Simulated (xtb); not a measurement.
xtb input (GFN1-xTB):

```bash
xtb mol.xyz --gfn 1 --sp --chrg 0 --uhf 1
```
mol.xyz:
```
6

C     -0.00031565    -0.01876434     0.11346103
C     -0.00366586    -0.21792541     1.31771454
C      0.00342830     0.20380299    -1.23232147
H     -0.00658048    -0.39119133     2.36538959
H      0.93286994     0.33015230    -1.77073907
H     -0.92297020     0.25835959    -1.78777517
```

Output:

```
-----------------------------------------------------------
     |                   =====================                   |
     |                           x T B                           |
     |                   =====================                   |
     |                         S. Grimme                         |
     |          Mulliken Center for Theoretical Chemistry        |
     |                    University of Bonn                     |
      -----------------------------------------------------------

   xtb is free software: you can redistribute it and/or modify it under
   the terms of the GNU Lesser General Public License as published by
   the Free Software Foundation, either version 3 of the License, or
   (at your option) any later version.

   xtb is distributed in the hope that it will be useful,
   but WITHOUT ANY WARRANTY; without even the implied warranty of
   MERCHANTABILITY or FITNESS FOR A PARTICULAR PURPOSE.  See the
   GNU Lesser General Public License for more details.

   Cite this work as:
   * C. Bannwarth, E. Caldeweyher, S. Ehlert, A. Hansen, P. Pracht,
     J. Seibert, S. Spicher, S. Grimme, WIREs Comput. Mol. Sci., 2020, 11,
     e01493. DOI: 10.1002/wcms.1493

   for GFN2-xTB:
   * C. Bannwarth, S. Ehlert and S. Grimme., J. Chem. Theory Comput., 2019,
     15, 1652-1671. DOI: 10.1021/acs.jctc.8b01176
   for GFN1-xTB:
   * S. Grimme, C. Bannwarth, P. Shushkov, J. Chem. Theory Comput., 2017,
     13, 1989-2009. DOI: 10.1021/acs.jctc.7b00118
   for GFN0-xTB:
   * P. Pracht, E. Caldeweyher, S. Ehlert, S. Grimme, ChemRxiv, 2019, preprint.
     DOI: 10.26434/chemrxiv.8326202.v1
   for GFN-FF:
   * S. Spicher and S. Grimme, Angew. Chem. Int. Ed., 2020, 59, 15665-15673.
     DOI: 10.1002/anie.202004239

   for ALPB and GBSA implicit solvation:
   * S. Ehlert, M. Stahn, S. Spicher, S. Grimme, J. Chem. Theory Comput.,
     2021, 17, 4250-4261. DOI: 10.1021/acs.jctc.1c00471

   for ddCOSMO and CPCM-X implicit solvation:
   * M. Stahn, S. Ehlert, S. Grimme, J. Phys. Chem. A,
     2023, XX, XXXX-XXXX. DOI: 10.1021/acs.jpca.3c04382

   for DFT-D4:
   * E. Caldeweyher, C. Bannwarth and S. Grimme, J. Chem. Phys., 2017,
     147, 034112. DOI: 10.1063/1.4993215
   * E. Caldeweyher, S. Ehlert, A. Hansen, H. Neugebauer, S. Spicher,
     C. Bannwarth and S. Grimme, J. Chem. Phys., 2019, 150, 154122.
     DOI: 10.1063/1.5090222
   * E. Caldeweyher, J.-M. Mewes, S. Ehlert and S. Grimme, Phys. Chem. Chem. Phys.
     2020, 22, 8499-8512. DOI: 10.1039/D0CP00502A

   for sTDA-xTB:
   * S. Grimme and C. Bannwarth, J. Chem. Phys., 2016, 145, 054103.
     DOI: 10.1063/1.4959605

   in the mass-spec context:
   * V. Asgeirsson, C. Bauer and S. Grimme, Chem. Sci., 2017, 8, 4879.
     DOI: 10.1039/c7sc00601b
   * J. Koopman and S. Grimme, ACS Omega 2019, 4, 12, 15120-15133.
     DOI: 10.1021/acsomega.9b02011

   for metadynamics refer to:
   * S. Grimme, J. Chem. Theory Comput., 2019, 155, 2847-2862
     DOI: 10.1021/acs.jctc.9b00143

   for SPH calculations refer to:
   * S. Spicher and S. Grimme, J. Chem. Theory Comput., 2021, 17, 1701-1714
     DOI: 10.1021/acs.jctc.0c01306

   for ONIOM refer to:
   * C. Plett, A. Katbashev, S. Ehlert, S. Grimme, M. Bursch,
     Phys. Chem. Chem. Phys., 2023, 25, 17860-17868. DOI: 10.1039/D3CP02178E

   for DIPRO refer to:
   * J. Kohn, N. Gildemeister, S. Grimme, D. Fazzi, A. Hansen,
     J. Chem. Phys., 2023, just accepted.

   for PTB refer to:
   * S. Grimme, M. Mueller, A. Hansen, J. Chem. Phys., 2023, 158, 124111.
     DOI: 10.1063/5.0137838

   with help from (in alphabetical order)
   P. Atkinson, C. Bannwarth, F. Bohle, G. Brandenburg, E. Caldeweyher
   M. Checinski, S. Dohm, S. Ehlert, S. Ehrlich, I. Gerasimov, C. Hölzer
   A. Katbashev, J. Kohn, J. Koopman, C. Lavigne, S. Lehtola, F. März, M. Müller,
   F. Musil, H. Neugebauer, J. Pisarek, C. Plett, P. Pracht, F. Pultar,
   J. Seibert, P. Shushkov, S. Spicher, M. Stahn, M. Steiner, T. Strunk,
   J. Stückrath, T. Rose, and J. Unsleber

   ID    Z sym.   atoms
    1    6 C      1-3
    2    1 H      4-6

           -------------------------------------------------
          |                Calculation Setup                |
           -------------------------------------------------

           -------------------------------------------------
          |                 G F N 1 - x T B                 |
           -------------------------------------------------

        Reference                      10.1021/acs.jctc.7b00118
      * Hamiltonian:
        H0-scaling (s, p, d)           1.850000    2.250000    2.000000
        zeta-weighting                 0.000000
      * Dispersion:
        s8                             2.400000
        a1                             0.630000
        a2                             5.000000
        s9                             0.000000
      * Repulsion:
        kExp                           1.500000
        rExp                           1.000000
      * Coulomb:
        alpha                          2.000000
        third order                    atomic
        anisotropic                    false
      * Halogen bond correction:
        rad-scale                      1.300000
        damping                        0.440000

          ...................................................
          :                      SETUP                      :
          :.................................................:
          :  # basis functions                  18          :
          :  # atomic orbitals                  18          :
          :  # shells                           12          :
          :  # electrons                        15          :
          :  # halogen bonds                     0          :
          :  max. iterations                   250          :
          :  Hamiltonian                  GFN1-xTB          :
          :  restarted?                      false          :
          :  GBSA solvation                  false          :
          :  PC potential                    false          :
          :  electronic temp.          300.0000000     K    :
          :  accuracy                    1.0000000          :
          :  -> integral cutoff          0.2500000E+02      :
          :  -> integral neglect         0.1000000E-07      :
          :  -> SCF convergence          0.1000000E-05 Eh   :
          :  -> wf. convergence          0.2000000E-04 e    :
          :  Broyden damping             0.4000000          :
          :  net charge                          0          :
          :  unpaired electrons                  1          :
          ...................................................

 iter      E             dE          RMSdq      gap      omega  full diag
   1     -7.9935737 -0.799357E+01  0.957E+00    4.67       0.0  T
   2     -8.0018521 -0.827833E-02  0.570E+00    4.43       1.0  T
   3     -8.0010905  0.761609E-03  0.756E-01    4.42       1.0  T
   4     -8.0024445 -0.135402E-02  0.220E-01    4.48       1.0  T
   5     -8.0025732 -0.128754E-03  0.860E-02    4.44       1.0  T
   6     -8.0025940 -0.208136E-04  0.152E-03    4.45      26.9  T
   7     -8.0025941 -0.976624E-08  0.234E-04    4.45     174.8  T
   8     -8.0025941 -0.166533E-09  0.109E-05    4.45    3754.1  T
   9     -8.0025941 -0.314415E-12  0.478E-06    4.45    8543.6  T

   *** convergence criteria satisfied after 9 iterations ***

         #    Occupation            Energy/Eh            Energy/eV
      -------------------------------------------------------------
         1        2.0000           -0.6404334             -17.4271
         2        2.0000           -0.6263259             -17.0432
         3        2.0000           -0.5723848             -15.5754
         4        2.0000           -0.5444675             -14.8157
         5        2.0000           -0.5292469             -14.4015
         6        2.0000           -0.4839780             -13.1697
         7        2.0000           -0.4467801             -12.1575
         8        1.0000           -0.3641111              -9.9080 (HOMO)
         9                         -0.2006794              -5.4608 (LUMO)
        10                         -0.1532816              -4.1710
        11                         -0.1182066              -3.2166
        12                         -0.0946730              -2.5762
        13                         -0.0689486              -1.8762
       ...                                ...                  ...
        18                          1.3718187              37.3291
      -------------------------------------------------------------
                  HL-Gap            0.1634317 Eh            4.4472 eV
             Fermi-level           -0.3439204 Eh           -9.3586 eV

 SCC (total)                   0 d,  0 h,  0 min,  0.005 sec
 SCC setup                      ...        0 min,  0.000 sec (  1.442%)
 Dispersion                     ...        0 min,  0.000 sec (  0.582%)
 classical contributions        ...        0 min,  0.000 sec (  0.283%)
 integral evaluation            ...        0 min,  0.002 sec ( 31.746%)
 iterations                     ...        0 min,  0.002 sec ( 32.483%)
 molecular gradient             ...        0 min,  0.001 sec ( 25.663%)
 printout                       ...        0 min,  0.000 sec (  7.437%)

         :::::::::::::::::::::::::::::::::::::::::::::::::::::
         ::                     SUMMARY                     ::
         :::::::::::::::::::::::::::::::::::::::::::::::::::::
         :: total energy              -7.814678704161 Eh    ::
         :: gradient norm              0.008296510278 Eh/a0 ::
         :: HOMO-LUMO gap              4.447202786979 eV    ::
         ::.................................................::
         :: SCC energy                -8.002594054856 Eh    ::
         :: -> electrostatic           0.000632053185 Eh    ::
         :: repulsion energy           0.189085227102 Eh    ::
         :: dispersion energy         -0.001169876407 Eh    ::
         :: halogen bond corr.         0.000000000000 Eh    ::
         :: add. restraining           0.000000000000 Eh    ::
         :: total charge              -0.000000000000 e     ::
         :::::::::::::::::::::::::::::::::::::::::::::::::::::

           -------------------------------------------------
          |                Property Printout                |
           -------------------------------------------------

    * Orbital Energies and Occupations

         #    Occupation            Energy/Eh            Energy/eV
      -------------------------------------------------------------
         1        2.0000           -0.6404334             -17.4271
         2        2.0000           -0.6263259             -17.0432
         3        2.0000           -0.5723848             -15.5754
         4        2.0000           -0.5444675             -14.8157
         5        2.0000           -0.5292469             -14.4015
         6        2.0000           -0.4839780             -13.1697
         7        2.0000           -0.4467801             -12.1575
         8        1.0000           -0.3641111              -9.9080 (HOMO)
         9                         -0.2006794              -5.4608 (LUMO)
        10                         -0.1532816              -4.1710
        11                         -0.1182066              -3.2166
        12                         -0.0946730              -2.5762
        13                         -0.0689486              -1.8762
        14                          0.1364735               3.7136
        15                          0.3113998               8.4736
        16                          0.3794936              10.3265
        17                          0.4492335              12.2243
        18                          1.3718187              37.3291
Note: The following floating-point exceptions are signalling: IEEE_DENORMAL
normal termination of xtb
      -------------------------------------------------------------
                  HL-Gap            0.1634317 Eh            4.4472 eV
             Fermi-level           -0.3439204 Eh           -9.3586 eV

  Mulliken/CM5 charges         n(s)   n(p)   n(d)
     1C     0.00492 -0.00485   1.095  2.900  0.000
     2C    -0.09008 -0.14173   1.098  2.992  0.000
     3C    -0.07297 -0.17063   1.046  3.027  0.000
     4H     0.06360  0.11740   0.936  0.000  0.000
     5H     0.04727  0.09990   0.953  0.000  0.000
     6H     0.04727  0.09990   0.953  0.000  0.000

Wiberg/Mayer (AO) data.
largest (>0.10) Wiberg bond orders for each atom

 ---------------------------------------------------------------------------
     #   Z sym  total        # sym  WBO       # sym  WBO       # sym  WBO
 ---------------------------------------------------------------------------
     1   6 C    3.986 --     2 C    2.560     3 C    1.415
     2   6 C    3.845 --     1 C    2.560     4 H    0.982     3 C    0.243
     3   6 C    3.600 --     1 C    1.415     6 H    0.966     5 H    0.966
                             2 C    0.243
     4   1 H    0.994 --     2 C    0.982
     5   1 H    1.004 --     3 C    0.966
     6   1 H    1.004 --     3 C    0.966
 ---------------------------------------------------------------------------

Topologies differ in total number of bonds
Writing topology from bond orders to xtbtopo.mol

 dipole moment from electron density (au)
     X       Y       Z
   0.0002   0.0131  -0.0789  total (Debye):    0.203

           -------------------------------------------------
          | TOTAL ENERGY               -7.814678704161 Eh   |
          | GRADIENT NORM               0.008296510278 Eh/α |
          | HOMO-LUMO GAP               4.447202786979 eV   |
           -------------------------------------------------

------------------------------------------------------------------------
------------------------------------------------------------------------
 total:
 SCF:
```
